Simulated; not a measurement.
# AlSiH (triplet): B3LYP, r2SCANh, wB97M-V over a scan of the scale of all distances, 6-31G, part 2 of 3

Gaussian basis; 6-31G, all electrons in the functionals. Earlier steps stand in the parts before.

### Step 13. r2SCANh, 1.307

File in.yaml:

```yaml
crystal:
  periodic: [false, false, false]
  atoms:
    - {symbol: Si, position_ang: [0.000000, 0.000000, 2.729800]}
    - {symbol: Al, position_ang: [0.000000, 0.000000, -0.320041]}
    - {symbol: H, position_ang: [0.000000, 0.000000, -2.409759]}
basis:
  gaussian: {orbitals: 6-31G}
magnetization: {spin_polarized: true, initial_magnetization: 2}
hamiltonian: {xc: {name: r2SCANh}}
```

Started as:

```sh
$ dft run in.yaml --threads 1 --pin off --events-out ev --progress --plain --max-ram 2393MiB
```

The log of the run, cut to the lines that bear on the results:

```text
Functional definition: r2SCANh
  name "r2SCANh"
  cite "Bursch, Neugebauer, Ehlert & Grimme, J. Chem. Phys. 156, 134105 (2022) doi:10.1063/5.0086040"
  cite "Furness, Kaplan, Ning, Perdew & Sun, J. Phys. Chem. Lett. 11, 8208 (2020) doi:10.1021/acs.jpclett.0c02405"
  cite "Furness, Kaplan, Ning, Perdew & Sun, J. Phys. Chem. Lett. 11, 9248 (2020) doi:10.1021/acs.jpclett.0c03077"
  parent r2scan
[...]
310 factors; integrals over basis functions are off by at most 1.2e-4 eV
[...]
mean field -14483.40257841 eV, -532.2552275538 hartree, gradient 4.1e-6 eV, S^2 2.033742; 4 other end points of the search recorded, 0 dependent functions left out
reference -14483.40259210 eV, -532.2552280569 hartree; 15, 13 occupied and 13, 15 virtual orbitals, 310 factors
Total energy: -14483.40259210 eV, -532.2552280569 hartree
```

Wall time 3.1 s (1 thread of Arm Neoverse V1, shared host).

From the report: ⟨S²⟩ of the determinant 2.034 (pure triplet: 2.00).

From 1.000: +32.7 kcal/mol.

### Step 14. r2SCANh, 1.495

File in.yaml:

```yaml
crystal:
  periodic: [false, false, false]
  atoms:
    - {symbol: Si, position_ang: [0.000000, 0.000000, -3.122457]}
    - {symbol: Al, position_ang: [0.000000, 0.000000, 0.366076]}
    - {symbol: H, position_ang: [0.000000, 0.000000, 2.756381]}
basis:
  gaussian: {orbitals: 6-31G}
magnetization: {spin_polarized: true, initial_magnetization: 2}
hamiltonian: {xc: {name: r2SCANh}}
```

Launched as before.

The log of the run, cut to the lines that bear on the results:

```text
Functional definition: r2SCANh
  name "r2SCANh"
  cite "Bursch, Neugebauer, Ehlert & Grimme, J. Chem. Phys. 156, 134105 (2022) doi:10.1063/5.0086040"
  cite "Furness, Kaplan, Ning, Perdew & Sun, J. Phys. Chem. Lett. 11, 8208 (2020) doi:10.1021/acs.jpclett.0c02405"
  cite "Furness, Kaplan, Ning, Perdew & Sun, J. Phys. Chem. Lett. 11, 9248 (2020) doi:10.1021/acs.jpclett.0c03077"
  parent r2scan
[...]
310 factors; integrals over basis functions are off by at most 1.4e-4 eV
[...]
mean field -14482.30309979 eV, -532.2148224597 hartree, gradient 1.6e-5 eV, S^2 2.168485; 6 other end points of the search recorded, 0 dependent functions left out
reference -14482.30311381 eV, -532.2148229749 hartree; 15, 13 occupied and 13, 15 virtual orbitals, 310 factors
Total energy: -14482.30311381 eV, -532.2148229749 hartree
```

Run time: 5.5 s. Hardware: 1 thread of Arm Neoverse V1, shared host.

From the report: ⟨S²⟩ of the determinant 2.168 (pure triplet: 2.00).

From 1.000: +58.0 kcal/mol.

### Step 15. r2SCANh, 1.778

File in.yaml:

```yaml
crystal:
  periodic: [false, false, false]
  atoms:
    - {symbol: Si, position_ang: [0.000000, 0.000000, 3.713531]}
    - {symbol: Al, position_ang: [0.000000, 0.000000, -0.435374]}
    - {symbol: H, position_ang: [0.000000, 0.000000, -3.278157]}
basis:
  gaussian: {orbitals: 6-31G}
magnetization: {spin_polarized: true, initial_magnetization: 2}
hamiltonian: {xc: {name: r2SCANh}}
```

The command is unchanged.

The log of the run, cut to the lines that bear on the results:

```text
Functional definition: r2SCANh
  name "r2SCANh"
  cite "Bursch, Neugebauer, Ehlert & Grimme, J. Chem. Phys. 156, 134105 (2022) doi:10.1063/5.0086040"
  cite "Furness, Kaplan, Ning, Perdew & Sun, J. Phys. Chem. Lett. 11, 8208 (2020) doi:10.1021/acs.jpclett.0c02405"
  cite "Furness, Kaplan, Ning, Perdew & Sun, J. Phys. Chem. Lett. 11, 9248 (2020) doi:10.1021/acs.jpclett.0c03077"
  parent r2scan
[...]
310 factors; integrals over basis functions are off by at most 2.3e-4 eV
[...]
mean field -14481.21634136 eV, -532.1748848239 hartree, gradient 2.2e-6 eV, S^2 2.512425; 12 other end points of the search recorded, 0 dependent functions left out
reference -14481.21635601 eV, -532.1748853622 hartree; 15, 13 occupied and 13, 15 virtual orbitals, 310 factors
Total energy: -14481.21635601 eV, -532.1748853622 hartree
```

Run time: 17 s. Hardware: 1 thread of Arm Neoverse V1, shared host.

From the report: ⟨S²⟩ of the determinant 2.512 (pure triplet: 2.00). The determinant is far from a pure spin state, so its energy mixes those of several spin states (harmless only where they are near-degenerate, as at dissociation).

From 1.000: +83.1 kcal/mol.

### Step 16. r2SCANh, 2.019

File in.yaml:

```yaml
crystal:
  periodic: [false, false, false]
  atoms:
    - {symbol: Si, position_ang: [0.000000, 0.000000, 4.216883]}
    - {symbol: Al, position_ang: [0.000000, 0.000000, -0.494386]}
    - {symbol: H, position_ang: [0.000000, 0.000000, -3.722497]}
basis:
  gaussian: {orbitals: 6-31G}
magnetization: {spin_polarized: true, initial_magnetization: 2}
hamiltonian: {xc: {name: r2SCANh}}
```

The command is unchanged.

The log of the run, cut to the lines that bear on the results:

```text
Functional definition: r2SCANh
  name "r2SCANh"
  cite "Bursch, Neugebauer, Ehlert & Grimme, J. Chem. Phys. 156, 134105 (2022) doi:10.1063/5.0086040"
  cite "Furness, Kaplan, Ning, Perdew & Sun, J. Phys. Chem. Lett. 11, 8208 (2020) doi:10.1021/acs.jpclett.0c02405"
  cite "Furness, Kaplan, Ning, Perdew & Sun, J. Phys. Chem. Lett. 11, 9248 (2020) doi:10.1021/acs.jpclett.0c03077"
  parent r2scan
[...]
311 factors; integrals over basis functions are off by at most 1.9e-4 eV
[...]
mean field -14480.68145498 eV, -532.1552281120 hartree, gradient 3.8e-6 eV, S^2 2.685688; 16 other end points of the search recorded, 0 dependent functions left out
reference -14480.68147057 eV, -532.1552286850 hartree; 15, 13 occupied and 13, 15 virtual orbitals, 311 factors
Total energy: -14480.68147057 eV, -532.1552286850 hartree
```

Wall time 19 s (1 thread of Arm Neoverse V1, shared host).

From the report: ⟨S²⟩ of the determinant 2.686 (pure triplet: 2.00). The determinant is far from a pure spin state, so its energy mixes those of several spin states (harmless only where they are near-degenerate, as at dissociation).

From 1.000: +95.4 kcal/mol.

### Step 17. r2SCANh, 2.433

File in.yaml:

```yaml
crystal:
  periodic: [false, false, false]
  atoms:
    - {symbol: Si, position_ang: [0.000000, 0.000000, 5.081564]}
    - {symbol: Al, position_ang: [0.000000, 0.000000, -0.595761]}
    - {symbol: H, position_ang: [0.000000, 0.000000, -4.485802]}
basis:
  gaussian: {orbitals: 6-31G}
magnetization: {spin_polarized: true, initial_magnetization: 2}
hamiltonian: {xc: {name: r2SCANh}}
```

Same command.

The log of the run, cut to the lines that bear on the results:

```text
Functional definition: r2SCANh
  name "r2SCANh"
  cite "Bursch, Neugebauer, Ehlert & Grimme, J. Chem. Phys. 156, 134105 (2022) doi:10.1063/5.0086040"
  cite "Furness, Kaplan, Ning, Perdew & Sun, J. Phys. Chem. Lett. 11, 8208 (2020) doi:10.1021/acs.jpclett.0c02405"
  cite "Furness, Kaplan, Ning, Perdew & Sun, J. Phys. Chem. Lett. 11, 9248 (2020) doi:10.1021/acs.jpclett.0c03077"
  parent r2scan
[...]
311 factors; integrals over basis functions are off by at most 2.7e-4 eV
[...]
mean field -14480.20253295 eV, -532.1376280521 hartree, gradient 1.1e-6 eV, S^2 2.853828; 19 other end points of the search recorded, 0 dependent functions left out
reference -14480.20254954 eV, -532.1376286619 hartree; 15, 13 occupied and 13, 15 virtual orbitals, 311 factors
Total energy: -14480.20254954 eV, -532.1376286619 hartree
```

It took 38 s on 1 thread of Arm Neoverse V1, shared host.

From the report: ⟨S²⟩ of the determinant 2.854 (pure triplet: 2.00). The determinant is far from a pure spin state, so its energy mixes those of several spin states (harmless only where they are near-degenerate, as at dissociation).

From 1.000: +106.4 kcal/mol.

### Step 18. wB97M-V, 0.870

File in.yaml:

```yaml
crystal:
  periodic: [false, false, false]
  atoms:
    - {symbol: Si, position_ang: [0.000000, 0.000000, 1.817082]}
    - {symbol: Al, position_ang: [0.000000, 0.000000, -0.213034]}
    - {symbol: H, position_ang: [0.000000, 0.000000, -1.604048]}
basis:
  gaussian: {orbitals: 6-31G}
magnetization: {spin_polarized: true, initial_magnetization: 2}
hamiltonian: {xc: {name: wB97M-V}}
output: {orbitals: {seedname: orbitals}}
```

Launched as before.

The log of the run, cut to the lines that bear on the results:

```text
Functional definition: wB97M-V
  name "wB97M-V"
  cite "Mardirossian & Head-Gordon, J. Chem. Phys. 144, 214110 (2016) doi:10.1063/1.4952647"
  cite "Becke, J. Chem. Phys. 107, 8554 (1997) doi:10.1063/1.475007"
  cite "Vydrov & Van Voorhis, J. Chem. Phys. 133, 244103 (2010) doi:10.1063/1.3521275"
  # Of w^i u^j: cxij and so on, Table III.
[...]
  gx(w, u) = 1 - cx + cx01*u + cx10*w
[...]
310 factors; integrals over basis functions are off by at most 1.1e-4 eV
146 factors; integrals over basis functions are off by at most 4.3e-6 eV
[...]
mean field -14483.94746579 eV, -532.2752517957 hartree, gradient 3.4e-5 eV, S^2 2.001579; 1 other end points of the search recorded, 0 dependent functions left out
reference -14483.94750350 eV, -532.2752531813 hartree; 15, 13 occupied and 13, 15 virtual orbitals, 310 factors
Total energy: -14483.94750350 eV, -532.2752531813 hartree
```

Wall time 6 s (1 thread of Arm Neoverse V1, shared host).

From the report: ⟨S²⟩ of the determinant 2.002 (pure triplet: 2.00).

### Step 19. wB97M-V, 1.000

File in.yaml:

```yaml
crystal:
  periodic: [false, false, false]
  atoms:
    - {symbol: Si, position_ang: [0.000000, 0.000000, 2.088600]}
    - {symbol: Al, position_ang: [0.000000, 0.000000, -0.244867]}
    - {symbol: H, position_ang: [0.000000, 0.000000, -1.843733]}
basis:
  gaussian: {orbitals: 6-31G}
magnetization: {spin_polarized: true, initial_magnetization: 2}
hamiltonian: {xc: {name: wB97M-V}}
output: {orbitals: {seedname: orbitals}}
```

The command is unchanged.

The log of the run, cut to the lines that bear on the results:

```text
Functional definition: wB97M-V
  name "wB97M-V"
  cite "Mardirossian & Head-Gordon, J. Chem. Phys. 144, 214110 (2016) doi:10.1063/1.4952647"
  cite "Becke, J. Chem. Phys. 107, 8554 (1997) doi:10.1063/1.475007"
  cite "Vydrov & Van Voorhis, J. Chem. Phys. 133, 244103 (2010) doi:10.1063/1.3521275"
  # Of w^i u^j: cxij and so on, Table III.
[...]
  gx(w, u) = 1 - cx + cx01*u + cx10*w
[...]
310 factors; integrals over basis functions are off by at most 1.4e-4 eV
146 factors; integrals over basis functions are off by at most 5.9e-6 eV
[...]
mean field -14485.29515098 eV, -532.3247783127 hartree, gradient 3.3e-5 eV, S^2 2.001850; 0 other end points of the search recorded, 0 dependent functions left out
reference -14485.29518890 eV, -532.3247797064 hartree; 15, 13 occupied and 13, 15 virtual orbitals, 310 factors
Total energy: -14485.29518890 eV, -532.3247797064 hartree
```

Wall time 5.5 s (1 thread of Arm Neoverse V1, shared host).

From the report: ⟨S²⟩ of the determinant 2.002 (pure triplet: 2.00).

### Step 20. wB97M-V, 1.140

File in.yaml:

```yaml
crystal:
  periodic: [false, false, false]
  atoms:
    - {symbol: Si, position_ang: [0.000000, 0.000000, 2.381004]}
    - {symbol: Al, position_ang: [0.000000, 0.000000, -0.279148]}
    - {symbol: H, position_ang: [0.000000, 0.000000, -2.101856]}
basis:
  gaussian: {orbitals: 6-31G}
magnetization: {spin_polarized: true, initial_magnetization: 2}
hamiltonian: {xc: {name: wB97M-V}}
output: {orbitals: {seedname: orbitals}}
```

Same command.

The log of the run:

```text
Functional definition: wB97M-V
  name "wB97M-V"
  cite "Mardirossian & Head-Gordon, J. Chem. Phys. 144, 214110 (2016) doi:10.1063/1.4952647"
  cite "Becke, J. Chem. Phys. 107, 8554 (1997) doi:10.1063/1.475007"
  cite "Vydrov & Van Voorhis, J. Chem. Phys. 133, 244103 (2010) doi:10.1063/1.3521275"
  # Of w^i u^j: cxij and so on, Table III.
  parameter omega = 0.3/bohr
  parameter cx = 0.15
  parameter cx01 = 1.007
  parameter cx10 = 0.259
  parameter css00 = 0.443
  parameter css04 = -1.437
  parameter css10 = -4.535
  parameter css20 = -3.390
  parameter css43 = 4.278
  parameter cos00 = 1.000
  parameter cos10 = 1.358
  parameter cos20 = 2.924
  parameter cos21 = -8.812
  parameter cos60 = -1.390
  parameter cos61 = 9.142
  parameter b = 6.0
  parameter c = 0.01
  gx(w, u) = 1 - cx + cx01*u + cx10*w
  gss(w, u) = css00 + css04*u^4 + css10*w + css20*w^2 + css43*w^4*u^3
  gos(w, u) = cos00 + cos10*w + (cos20 + cos21*u)*w^2 + (cos60 + cos61*u)*w^6
  exchange = spin_sum(e_x_unif_sr(omega)*gx(b97_w, b97_u_x)) + cx*exact_x_sr(omega) + exact_x_lr(omega)
  correlation = spin_sum(e_c_pw_mod_same_spin*gss(b97_w, b97_u_same))
      + integral(e_c_pw_mod_opposite_spin*gos(b97_w_opposite, b97_u_opposite)) + vv10(b, c)
310 factors; integrals over basis functions are off by at most 1.4e-4 eV
146 factors; integrals over basis functions are off by at most 7.6e-6 eV
mean field evaluation 1: about -14484.6106 eV, gradient 4.8e0 eV
mean field evaluation 2: about -14484.8725 eV, gradient 1.9e0 eV
mean field evaluation 4: about -14484.9182 eV, gradient 6.1e-1 eV
mean field evaluation 8: about -14484.9374 eV, gradient 5.5e-2 eV
mean field evaluation 16: about -14484.9377 eV, gradient 4.1e-4 eV
mean field -14484.93768875 eV, -532.3116418181 hartree, gradient 6.5e-5 eV, S^2 2.008162; 0 other end points of the search recorded, 0 dependent functions left out
reference -14484.93772739 eV, -532.3116432380 hartree; 15, 13 occupied and 13, 15 virtual orbitals, 310 factors
Total energy: -14484.93772739 eV, -532.3116432380 hartree
```

Wall time 5.5 s (1 thread of Arm Neoverse V1, shared host).

From the report: ⟨S²⟩ of the determinant 2.008 (pure triplet: 2.00).

From 1.000: +8.2 kcal/mol.

### Step 21. wB97M-V, 1.307

File in.yaml:

```yaml
crystal:
  periodic: [false, false, false]
  atoms:
    - {symbol: Si, position_ang: [0.000000, 0.000000, 2.729800]}
    - {symbol: Al, position_ang: [0.000000, 0.000000, -0.320041]}
    - {symbol: H, position_ang: [0.000000, 0.000000, -2.409759]}
basis:
  gaussian: {orbitals: 6-31G}
magnetization: {spin_polarized: true, initial_magnetization: 2}
hamiltonian: {xc: {name: wB97M-V}}
output: {forces: true, orbitals: {seedname: orbitals}}
```

Same command.

The log of the run:

```text
Functional definition: wB97M-V
  name "wB97M-V"
  cite "Mardirossian & Head-Gordon, J. Chem. Phys. 144, 214110 (2016) doi:10.1063/1.4952647"
  cite "Becke, J. Chem. Phys. 107, 8554 (1997) doi:10.1063/1.475007"
  cite "Vydrov & Van Voorhis, J. Chem. Phys. 133, 244103 (2010) doi:10.1063/1.3521275"
  # Of w^i u^j: cxij and so on, Table III.
  parameter omega = 0.3/bohr
  parameter cx = 0.15
  parameter cx01 = 1.007
  parameter cx10 = 0.259
  parameter css00 = 0.443
  parameter css04 = -1.437
  parameter css10 = -4.535
  parameter css20 = -3.390
  parameter css43 = 4.278
  parameter cos00 = 1.000
  parameter cos10 = 1.358
  parameter cos20 = 2.924
  parameter cos21 = -8.812
  parameter cos60 = -1.390
  parameter cos61 = 9.142
  parameter b = 6.0
  parameter c = 0.01
  gx(w, u) = 1 - cx + cx01*u + cx10*w
  gss(w, u) = css00 + css04*u^4 + css10*w + css20*w^2 + css43*w^4*u^3
  gos(w, u) = cos00 + cos10*w + (cos20 + cos21*u)*w^2 + (cos60 + cos61*u)*w^6
  exchange = spin_sum(e_x_unif_sr(omega)*gx(b97_w, b97_u_x)) + cx*exact_x_sr(omega) + exact_x_lr(omega)
  correlation = spin_sum(e_c_pw_mod_same_spin*gss(b97_w, b97_u_same))
      + integral(e_c_pw_mod_opposite_spin*gos(b97_w_opposite, b97_u_opposite)) + vv10(b, c)
310 factors; integrals over basis functions are off by at most 1.2e-4 eV
146 factors; integrals over basis functions are off by at most 4.7e-6 eV
mean field evaluation 1: about -14483.5147 eV, gradient 5.3e0 eV
mean field evaluation 2: about -14483.9029 eV, gradient 1.8e0 eV
mean field evaluation 4: about -14483.9521 eV, gradient 5.2e-1 eV
mean field evaluation 8: about -14483.9743 eV, gradient 1.5e-1 eV
mean field evaluation 16: about -14483.9769 eV, gradient 7.8e-4 eV
mean field -14483.97692349 eV, -532.2763343459 hartree, gradient 3.0e-5 eV, S^2 2.018610; 1 other end points of the search recorded, 0 dependent functions left out
the calculation of the forces begins
reference -14483.97696342 eV, -532.2763358135 hartree; 15, 13 occupied and 13, 15 virtual orbitals, 310 factors
Total energy: -14483.97696342 eV, -532.2763358135 hartree
Atom 0 at     0.000000     0.000000     2.729800 Å, force    -0.000000    -0.000000    -1.030680 eV/Å
Atom 1 at     0.000000     0.000000    -0.320041 Å, force     0.000000     0.000000    -1.074925 eV/Å
Atom 2 at     0.000000     0.000000    -2.409759 Å, force    -0.000000    -0.000000     2.105605 eV/Å
Dipole moment:    -0.000000     0.000000    -0.096971 e Å
```

Wall time 7 s (1 thread of Arm Neoverse V1, shared host).

From the report: ⟨S²⟩ of the determinant 2.019 (pure triplet: 2.00).

From 1.000: +30.4 kcal/mol.

[end of part 2 of 3]
